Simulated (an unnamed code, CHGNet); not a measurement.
Zinc-blende GaSb, enthalpy of formation

Reference value: -0.22 eV/atom (measured, 298 K, not corrected to a static lattice; as tabulated in Zhang et al. (2018), doi:10.1038/s41524-018-0065-z).

| level (code) | value (eV/atom) |
|---|---|
| CHGNet 0.3.0 | -0.207 |
| LDA (unnamed code) | -0.126 |
| PBE (unnamed code) | ___ |
| PBEsol (unnamed code) | -0.123 |
| PBE-D3(BJ) (unnamed code) | -0.110 |
| r²SCAN (unnamed code) | -0.236 |
| r²SCAN-D4 (unnamed code) | -0.216 |
| r²SCAN+rVV10 (unnamed code) | -0.207 |
| HSE06 (unnamed code) | -0.248 |
| PBE0 (unnamed code) | ___ |
| r²SCAN0 (unnamed code) | ___ |
| Hartree–Fock (unnamed code) | ___ |

Q: Some entries are withheld; supply them.

A: 
- PBE (unnamed code), value (eV/atom): -0.165
- PBE0 (unnamed code), value (eV/atom): -0.266
- r²SCAN0 (unnamed code), value (eV/atom): -0.311
- Hartree–Fock (unnamed code), value (eV/atom): -0.557

Differences against the reference: CHGNet 0.3.0 +0.013 eV/atom, LDA +0.094 eV/atom, PBE +0.055 eV/atom, PBEsol +0.097 eV/atom, PBE-D3(BJ) +0.110 eV/atom, r²SCAN -0.016 eV/atom, r²SCAN-D4 +0.004 eV/atom, r²SCAN+rVV10 +0.013 eV/atom, HSE06 -0.028 eV/atom, PBE0 -0.046 eV/atom, r²SCAN0 -0.091 eV/atom, Hartree–Fock -0.337 eV/atom.

Once the reference is moved by up to 0.030 eV/atom (a margin picked here for doubts on the reference and the settings, and for temperature and zero-point motion) and values within 0.010 eV/atom count as equal, the nearest can be r²SCAN-D4 (+0.004 eV/atom), CHGNet 0.3.0 (+0.013 eV/atom), r²SCAN+rVV10 (+0.013 eV/atom), r²SCAN (-0.016 eV/atom), HSE06 (-0.028 eV/atom) or PBE (+0.055 eV/atom). Farthest off among them: Hartree–Fock (-0.337 eV/atom).

The measured value isn't corrected to a static lattice, so vibrations enter the comparison.  Density-functional levels without +SOC have no spin–orbit coupling, which shifts binding energies of heavy elements. CHGNet 0.3.0: the energies of CHGNet 0.3.0 can hold anion corrections fitted to measured formation enthalpies. HSE06, PBE0, r²SCAN0 and Hartree–Fock: exact exchange on metals (here the reference element Ga) is sensitive to the k mesh and can open a false gap. HSE06: the run warned that the count of filled bands differs between k points. Each level is taken at its own relaxed cell, except that r²SCAN-D4 and r²SCAN+rVV10 share one cell for GaSb. Cutoffs differ between the levels. The unnamed code's density-functional and Hartree–Fock values are scalar-relativistic unless marked +SOC, with PAW data made under PBE.

Machine-learned potentials (CHGNet 0.3.0) are trained on DFT data: a solid inside that data is no test of them.

Differences are worked out from the printed values.
